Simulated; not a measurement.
# SiH₃O (doublet): PBE, r2SCAN, PBE0, B3LYP, wB97M-V over vertical spin and charge gaps and displaced geometries, cc-pVDZ

How well do these functionals follow the top wave-function level for SiH₃O (doublet) over vertical spin and charge gaps and displaced geometries?

Program: an electronic-structure code, Gaussian basis. Level of theory: cc-pVDZ, all electrons in the functionals. These are calculated values, not measurements.

Plan: PBE, r2SCAN, PBE0, B3LYP, wB97M-V, at charge 0, doublet; charge 0, quartet; charge 1, singlet; charge 1, triplet; displaced geometry v1; displaced geometry v2.

26 further runs of the same task are left out: 1 for a known fault of the program, 8 that didn't finish, 17 set aside as unsound or not needed.

### Step 1. The system

The geometry is a PBE0/def2-TZVP stationary point (not a proven minimum).

5 atoms, charge 0, spin multiplicity 2.

Atoms are counted from 1 here; the program's logs count them from 0.

Bond lengths: Si1–O2 1.652 Å, Si1–H3 1.497 Å, Si1–H4 1.487 Å, O2–H5 0.958 Å. Angles: O2–Si1–H3 111.3°, O2–Si1–H4 105.6°, H3–Si1–H4 110.5°, Si1–O2–H5 117.3°.

No dispersion term is added; wB97M-V holds VV10 nonlocal correlation. B3LYP takes the VWN-RPA correlation.

The geometry shown and the zero of energy belong to the point charge 0, doublet. The yardstick, UCCSDT(Q), and other wave-function levels (R restricted, U unrestricted, valence and pair active spaces) come from earlier runs.

### Step 2. PBE, charge 0, doublet

in.yaml reads:

```yaml
crystal:
  periodic: [false, false, false]
  atoms:
    - {symbol: Si, position_ang: [-0.086624, -0.032276, 0.579137]}
    - {symbol: O, position_ang: [0.088491, 0.099651, -1.058633]}
    - {symbol: H, position_ang: [0.642493, -1.228094, 1.108382]}
    - {symbol: H, position_ang: [0.485976, 1.218586, 1.144898]}
    - {symbol: H, position_ang: [-0.119403, -0.672933, -1.586426]}
basis:
  gaussian: {orbitals: cc-pVDZ}
magnetization: {spin_polarized: true, initial_magnetization: 1}
hamiltonian: {xc: {name: PBE}}
output: {orbitals: {seedname: orbitals}}
```

On the command line:

```bash
> dft run in.yaml --threads 1 --pin off --events-out ev --progress --plain --max-ram 2393MiB
```

The program printed:

```text
Functional definition: PBE
  name "PBE"
  cite "Perdew, Burke & Ernzerhof, Phys. Rev. Lett. 77, 3865 (1996) doi:10.1103/PhysRevLett.77.3865"
  parent pbe
  parameter kappa = 0.804
  parameter beta = 0.06672455060314922
  exchange = pbe_x(kappa = kappa, mu = beta*pi^2/3)
  correlation = pbe_c(beta = beta)
547 factors; their error is unknown
mean field evaluation 1: about -9961.3923 eV, gradient 3.7e1 eV
mean field evaluation 2: about -9924.0995 eV, gradient 9.7e1 eV
mean field evaluation 4: about -9966.2385 eV, gradient 2.9e0 eV
mean field evaluation 8: about -9966.2786 eV, gradient 2.2e-2 eV
mean field -9966.27859738 eV, -366.2539830675 hartree, gradient 2.0e-5 eV, S^2 0.751393; 0 other end points of the search recorded, 0 dependent functions left out
reference -9966.27862671 eV, -366.2539841453 hartree; 13, 12 occupied and 34, 35 virtual orbitals, 547 factors
Total energy: -9966.27862671 eV, -366.2539841453 hartree
```

It took 1.1 s on 1 thread of Arm Neoverse V1, shared host.

From the report: ⟨S²⟩ of the determinant 0.751 (pure doublet: 0.75).

### Step 3. PBE, charge 0, quartet

Changes to in.yaml since step 2:

```diff
@@ -10,3 +10,3 @@
   gaussian: {orbitals: cc-pVDZ}
-magnetization: {spin_polarized: true, initial_magnetization: 1}
+magnetization: {spin_polarized: true, initial_magnetization: 3}
 hamiltonian: {xc: {name: PBE}}
```

Launched as before.

The program printed, shortened:

```text
Functional definition: PBE
  name "PBE"
  cite "Perdew, Burke & Ernzerhof, Phys. Rev. Lett. 77, 3865 (1996) doi:10.1103/PhysRevLett.77.3865"
  parent pbe
[...]
547 factors; their error is unknown
[...]
mean field -9959.38295953 eV, -366.0005730507 hartree, gradient 8.1e-5 eV, S^2 3.752639; 6 other end points of the search recorded, 0 dependent functions left out
reference -9959.38299177 eV, -366.0005742352 hartree; 14, 11 occupied and 33, 36 virtual orbitals, 547 factors
Total energy: -9959.38299177 eV, -366.0005742352 hartree
```

Run time: 2.4 s. Hardware: 1 thread of Arm Neoverse V1, shared host.

From the report: ⟨S²⟩ of the determinant 3.753 (pure quartet: 3.75).

From charge 0, doublet: +665.3 kJ/mol.

### Step 4. PBE, charge 1, singlet

Changes to in.yaml since step 3:

```diff
@@ -10,3 +10,3 @@
   gaussian: {orbitals: cc-pVDZ}
-magnetization: {spin_polarized: true, initial_magnetization: 3}
+total_charge: 1
 hamiltonian: {xc: {name: PBE}}
```

The command is unchanged.

The program printed, shortened:

```text
Functional definition: PBE
  name "PBE"
  cite "Perdew, Burke & Ernzerhof, Phys. Rev. Lett. 77, 3865 (1996) doi:10.1103/PhysRevLett.77.3865"
  parent pbe
[...]
547 factors; their error is unknown
[...]
mean field -9958.19513169 eV, -365.9569211825 hartree, gradient 7.0e-5 eV, S^2 0.000000; 0 other end points of the search recorded, 0 dependent functions left out
reference -9958.19515902 eV, -365.9569221870 hartree; 12, 12 occupied and 35, 35 virtual orbitals, 547 factors
Total energy: -9958.19515902 eV, -365.9569221870 hartree
```

Wall time 0.64 s (1 thread of Arm Neoverse V1, shared host).

From charge 0, doublet: +779.9 kJ/mol.

### Step 5. PBE, charge 1, triplet

Changes to in.yaml since step 4:

```diff
@@ -11,2 +11,3 @@
 total_charge: 1
+magnetization: {spin_polarized: true, initial_magnetization: 2}
 hamiltonian: {xc: {name: PBE}}
```

Same command.

The program printed, shortened:

```text
Functional definition: PBE
  name "PBE"
  cite "Perdew, Burke & Ernzerhof, Phys. Rev. Lett. 77, 3865 (1996) doi:10.1103/PhysRevLett.77.3865"
  parent pbe
[...]
547 factors; their error is unknown
[...]
mean field -9955.07933078 eV, -365.8424176109 hartree, gradient 4.8e-5 eV, S^2 2.004324; 2 other end points of the search recorded, 0 dependent functions left out
reference -9955.07935859 eV, -365.8424186330 hartree; 13, 11 occupied and 34, 36 virtual orbitals, 547 factors
Total energy: -9955.07935859 eV, -365.8424186330 hartree
```

It took 1.7 s on 1 thread of Arm Neoverse V1, shared host.

From the report: ⟨S²⟩ of the determinant 2.004 (pure triplet: 2.00).

From charge 0, doublet: +1080.6 kJ/mol.

### Step 6. PBE, displaced geometry v1

in.yaml reads:

```yaml
crystal:
  periodic: [false, false, false]
  atoms:
    - {symbol: Si, position_ang: [-0.084061, -0.027223, 0.586202]}
    - {symbol: O, position_ang: [0.090220, 0.088562, -1.062721]}
    - {symbol: H, position_ang: [0.692186, -1.179873, 1.061681]}
    - {symbol: H, position_ang: [0.432893, 1.203992, 1.127999]}
    - {symbol: H, position_ang: [-0.214871, -0.671347, -1.654814]}
basis:
  gaussian: {orbitals: cc-pVDZ}
magnetization: {spin_polarized: true, initial_magnetization: 1}
hamiltonian: {xc: {name: PBE}}
output: {orbitals: {seedname: orbitals}}
```

Launched as before.

The program printed, shortened:

```text
Functional definition: PBE
  name "PBE"
  cite "Perdew, Burke & Ernzerhof, Phys. Rev. Lett. 77, 3865 (1996) doi:10.1103/PhysRevLett.77.3865"
  parent pbe
[...]
547 factors; their error is unknown
[...]
mean field -9966.19047201 eV, -366.2507445198 hartree, gradient 8.1e-6 eV, S^2 0.751408; 0 other end points of the search recorded, 0 dependent functions left out
reference -9966.19050167 eV, -366.2507456099 hartree; 13, 12 occupied and 34, 35 virtual orbitals, 547 factors
Total energy: -9966.19050167 eV, -366.2507456099 hartree
```

Wall time 1.2 s (1 thread of Arm Neoverse V1, shared host).

From the report: ⟨S²⟩ of the determinant 0.751 (pure doublet: 0.75).

From charge 0, doublet: +8.5 kJ/mol.

### Step 7. PBE, displaced geometry v2

in.yaml reads:

```yaml
crystal:
  periodic: [false, false, false]
  atoms:
    - {symbol: Si, position_ang: [-0.026315, -0.030802, 0.576402]}
    - {symbol: O, position_ang: [-0.016074, 0.109499, -1.049774]}
    - {symbol: H, position_ang: [0.614548, -1.250670, 1.109061]}
    - {symbol: H, position_ang: [0.541140, 1.140740, 1.163791]}
    - {symbol: H, position_ang: [-0.167298, -0.769912, -1.670417]}
basis:
  gaussian: {orbitals: cc-pVDZ}
magnetization: {spin_polarized: true, initial_magnetization: 1}
hamiltonian: {xc: {name: PBE}}
output: {orbitals: {seedname: orbitals}}
```

The command is unchanged.

The program printed, shortened:

```text
Functional definition: PBE
  name "PBE"
  cite "Perdew, Burke & Ernzerhof, Phys. Rev. Lett. 77, 3865 (1996) doi:10.1103/PhysRevLett.77.3865"
  parent pbe
[...]
547 factors; their error is unknown
[...]
mean field -9965.88664496 eV, -366.2395790818 hartree, gradient 9.8e-6 eV, S^2 0.751464; 0 other end points of the search recorded, 0 dependent functions left out
reference -9965.88667498 eV, -366.2395801848 hartree; 13, 12 occupied and 34, 35 virtual orbitals, 547 factors
Total energy: -9965.88667498 eV, -366.2395801848 hartree
```

It took 1.2 s on 1 thread of Arm Neoverse V1, shared host.

From the report: ⟨S²⟩ of the determinant 0.751 (pure doublet: 0.75).

From charge 0, doublet: +37.8 kJ/mol.

### Step 8. r2SCAN, charge 0, doublet

in.yaml reads:

```yaml
crystal:
  periodic: [false, false, false]
  atoms:
    - {symbol: Si, position_ang: [-0.086624, -0.032276, 0.579137]}
    - {symbol: O, position_ang: [0.088491, 0.099651, -1.058633]}
    - {symbol: H, position_ang: [0.642493, -1.228094, 1.108382]}
    - {symbol: H, position_ang: [0.485976, 1.218586, 1.144898]}
    - {symbol: H, position_ang: [-0.119403, -0.672933, -1.586426]}
basis:
  gaussian: {orbitals: cc-pVDZ}
magnetization: {spin_polarized: true, initial_magnetization: 1}
hamiltonian: {xc: {name: r2SCAN}}
output: {forces: true}
```

Same command.

The program printed:

```text
Functional definition: r2SCAN
  name "r2SCAN"
  cite "Furness, Kaplan, Ning, Perdew & Sun, J. Phys. Chem. Lett. 11, 8208 (2020) doi:10.1021/acs.jpclett.0c02405"
  cite "Furness, Kaplan, Ning, Perdew & Sun, J. Phys. Chem. Lett. 11, 9248 (2020) doi:10.1021/acs.jpclett.0c03077"
  parent r2scan
  parameter k0 = 0.174
  parameter k1 = 0.065
  parameter a1 = 4.9479
  exchange = r2scan_x(k0 = k0, k1 = k1, a1 = a1)
  correlation = r2scan_c
547 factors; their error is unknown
mean field evaluation 1: about -9966.9043 eV, gradient 3.4e1 eV
mean field evaluation 2: about -9945.4400 eV, gradient 7.8e1 eV
mean field evaluation 4: about -9970.9927 eV, gradient 1.5e0 eV
mean field evaluation 8: about -9970.9917 eV, gradient 1.7e-2 eV
mean field -9970.99165887 eV, -366.4271848824 hartree, gradient 8.6e-5 eV, S^2 0.752600; 0 other end points of the search recorded, 0 dependent functions left out
the calculation of the forces begins
reference -9970.99166823 eV, -366.4271852267 hartree; 13, 12 occupied and 34, 35 virtual orbitals, 547 factors
Total energy: -9970.99166823 eV, -366.4271852267 hartree
Atom 0 at    -0.086624    -0.032276     0.579137 Å, force    -0.342687    -0.159109     1.051776 eV/Å
Atom 1 at     0.088491     0.099651    -1.058633 Å, force     0.231891     0.491594    -1.053979 eV/Å
Atom 2 at     0.642493    -1.228094     1.108382 Å, force     0.117829    -0.180327     0.122063 eV/Å
Atom 3 at     0.485976     1.218586     1.144898 Å, force     0.091637     0.178291     0.065637 eV/Å
Atom 4 at    -0.119403    -0.672933    -1.586426 Å, force    -0.098670    -0.330451    -0.185497 eV/Å
Dipole moment:    -0.083555    -0.257232    -0.098263 e Å
```

Wall time 2.9 s (1 thread of Arm Neoverse V1, shared host).

From the report: ⟨S²⟩ of the determinant 0.753 (pure doublet: 0.75).

### Step 9. r2SCAN, charge 0, quartet

Changes to in.yaml since step 8:

```diff
@@ -10,4 +10,3 @@
   gaussian: {orbitals: cc-pVDZ}
-magnetization: {spin_polarized: true, initial_magnetization: 1}
+magnetization: {spin_polarized: true, initial_magnetization: 3}
 hamiltonian: {xc: {name: r2SCAN}}
-output: {forces: true}
```

The command is unchanged.

The program printed, shortened:

```text
Functional definition: r2SCAN
  name "r2SCAN"
  cite "Furness, Kaplan, Ning, Perdew & Sun, J. Phys. Chem. Lett. 11, 8208 (2020) doi:10.1021/acs.jpclett.0c02405"
  cite "Furness, Kaplan, Ning, Perdew & Sun, J. Phys. Chem. Lett. 11, 9248 (2020) doi:10.1021/acs.jpclett.0c03077"
  parent r2scan
[...]
547 factors; their error is unknown
[...]
mean field -9963.84319302 eV, -366.1644836080 hartree, gradient 4.0e-5 eV, S^2 3.757053; 3 other end points of the search recorded, 0 dependent functions left out
reference -9963.84320349 eV, -366.1644839928 hartree; 14, 11 occupied and 33, 36 virtual orbitals, 547 factors
Total energy: -9963.84320349 eV, -366.1644839928 hartree
```

It took 4 s on 1 thread of Arm Neoverse V1, shared host.

From the report: ⟨S²⟩ of the determinant 3.757 (pure quartet: 3.75).

From charge 0, doublet: +689.7 kJ/mol.

### Step 10. r2SCAN, charge 1, singlet

Changes to in.yaml since step 9:

```diff
@@ -10,3 +10,4 @@
   gaussian: {orbitals: cc-pVDZ}
-magnetization: {spin_polarized: true, initial_magnetization: 3}
+total_charge: 1
 hamiltonian: {xc: {name: r2SCAN}}
+output: {forces: true}
```

Launched as before.

The program printed, shortened:

```text
Functional definition: r2SCAN
  name "r2SCAN"
  cite "Furness, Kaplan, Ning, Perdew & Sun, J. Phys. Chem. Lett. 11, 8208 (2020) doi:10.1021/acs.jpclett.0c02405"
  cite "Furness, Kaplan, Ning, Perdew & Sun, J. Phys. Chem. Lett. 11, 9248 (2020) doi:10.1021/acs.jpclett.0c03077"
  parent r2scan
[...]
547 factors; their error is unknown
[...]
Atom 1 at     0.088491     0.099651    -1.058633 Å, force    -1.041598     0.525965     1.393074 eV/Å
Atom 2 at     0.642493    -1.228094     1.108382 Å, force    -1.098311    -0.560836     0.214907 eV/Å
Atom 3 at     0.485976     1.218586     1.144898 Å, force    -0.998421     0.379102     0.222184 eV/Å
Atom 4 at    -0.119403    -0.672933    -1.586426 Å, force     0.001856    -0.781889    -0.850322 eV/Å
Dipole moment:    -0.293100    -0.331840     0.387399 e Å
```

Run time: 1.8 s. Hardware: 1 thread of Arm Neoverse V1, shared host.

From charge 0, doublet: +802.3 kJ/mol.

### Step 11. r2SCAN, charge 1, triplet

Changes to in.yaml since step 10:

```diff
@@ -11,3 +11,3 @@
 total_charge: 1
+magnetization: {spin_polarized: true, initial_magnetization: 2}
 hamiltonian: {xc: {name: r2SCAN}}
-output: {forces: true}
```

Same command.

The program printed, shortened:

```text
Functional definition: r2SCAN
  name "r2SCAN"
  cite "Furness, Kaplan, Ning, Perdew & Sun, J. Phys. Chem. Lett. 11, 8208 (2020) doi:10.1021/acs.jpclett.0c02405"
  cite "Furness, Kaplan, Ning, Perdew & Sun, J. Phys. Chem. Lett. 11, 9248 (2020) doi:10.1021/acs.jpclett.0c03077"
  parent r2scan
[...]
547 factors; their error is unknown
[...]
mean field -9959.61838211 eV, -366.0092246707 hartree, gradient 3.0e-5 eV, S^2 2.011272; 3 other end points of the search recorded, 0 dependent functions left out
reference -9959.61839158 eV, -366.0092250188 hartree; 13, 11 occupied and 34, 36 virtual orbitals, 547 factors
Total energy: -9959.61839158 eV, -366.0092250188 hartree
```

Run time: 3.9 s. Hardware: 1 thread of Arm Neoverse V1, shared host.

From the report: ⟨S²⟩ of the determinant 2.011 (pure triplet: 2.00).

From charge 0, doublet: +1097.4 kJ/mol.

### Step 12. r2SCAN, displaced geometry v1

in.yaml reads:

```yaml
crystal:
  periodic: [false, false, false]
  atoms:
    - {symbol: Si, position_ang: [-0.084061, -0.027223, 0.586202]}
    - {symbol: O, position_ang: [0.090220, 0.088562, -1.062721]}
    - {symbol: H, position_ang: [0.692186, -1.179873, 1.061681]}
    - {symbol: H, position_ang: [0.432893, 1.203992, 1.127999]}
    - {symbol: H, position_ang: [-0.214871, -0.671347, -1.654814]}
basis:
  gaussian: {orbitals: cc-pVDZ}
magnetization: {spin_polarized: true, initial_magnetization: 1}
hamiltonian: {xc: {name: r2SCAN}}
```

Launched as before.

The program printed, shortened:

```text
Functional definition: r2SCAN
  name "r2SCAN"
  cite "Furness, Kaplan, Ning, Perdew & Sun, J. Phys. Chem. Lett. 11, 8208 (2020) doi:10.1021/acs.jpclett.0c02405"
  cite "Furness, Kaplan, Ning, Perdew & Sun, J. Phys. Chem. Lett. 11, 9248 (2020) doi:10.1021/acs.jpclett.0c03077"
  parent r2scan
[...]
547 factors; their error is unknown
[...]
mean field -9970.89557523 eV, -366.4236538738 hartree, gradient 8.7e-5 eV, S^2 0.752622; 0 other end points of the search recorded, 0 dependent functions left out
reference -9970.89558475 eV, -366.4236542239 hartree; 13, 12 occupied and 34, 35 virtual orbitals, 547 factors
Total energy: -9970.89558475 eV, -366.4236542239 hartree
```

It took 2.6 s on 1 thread of Arm Neoverse V1, shared host.

From the report: ⟨S²⟩ of the determinant 0.753 (pure doublet: 0.75).

From charge 0, doublet: +9.3 kJ/mol.

### Step 13. r2SCAN, displaced geometry v2

in.yaml reads:

```yaml
crystal:
  periodic: [false, false, false]
  atoms:
    - {symbol: Si, position_ang: [-0.026315, -0.030802, 0.576402]}
    - {symbol: O, position_ang: [-0.016074, 0.109499, -1.049774]}
    - {symbol: H, position_ang: [0.614548, -1.250670, 1.109061]}
    - {symbol: H, position_ang: [0.541140, 1.140740, 1.163791]}
    - {symbol: H, position_ang: [-0.167298, -0.769912, -1.670417]}
basis:
  gaussian: {orbitals: cc-pVDZ}
magnetization: {spin_polarized: true, initial_magnetization: 1}
hamiltonian: {xc: {name: r2SCAN}}
```

The command is unchanged.

The program printed, shortened:

```text
Functional definition: r2SCAN
  name "r2SCAN"
  cite "Furness, Kaplan, Ning, Perdew & Sun, J. Phys. Chem. Lett. 11, 8208 (2020) doi:10.1021/acs.jpclett.0c02405"
  cite "Furness, Kaplan, Ning, Perdew & Sun, J. Phys. Chem. Lett. 11, 9248 (2020) doi:10.1021/acs.jpclett.0c03077"
  parent r2scan
[...]
547 factors; their error is unknown
[...]
mean field -9970.57332075 eV, -366.4118112404 hartree, gradient 3.6e-5 eV, S^2 0.752814; 0 other end points of the search recorded, 0 dependent functions left out
reference -9970.57333036 eV, -366.4118115934 hartree; 13, 12 occupied and 34, 35 virtual orbitals, 547 factors
Total energy: -9970.57333036 eV, -366.4118115934 hartree
```

It took 2.5 s on 1 thread of Arm Neoverse V1, shared host.

From the report: ⟨S²⟩ of the determinant 0.753 (pure doublet: 0.75).

From charge 0, doublet: +40.4 kJ/mol.

(Part 1 of 3 ends here.)
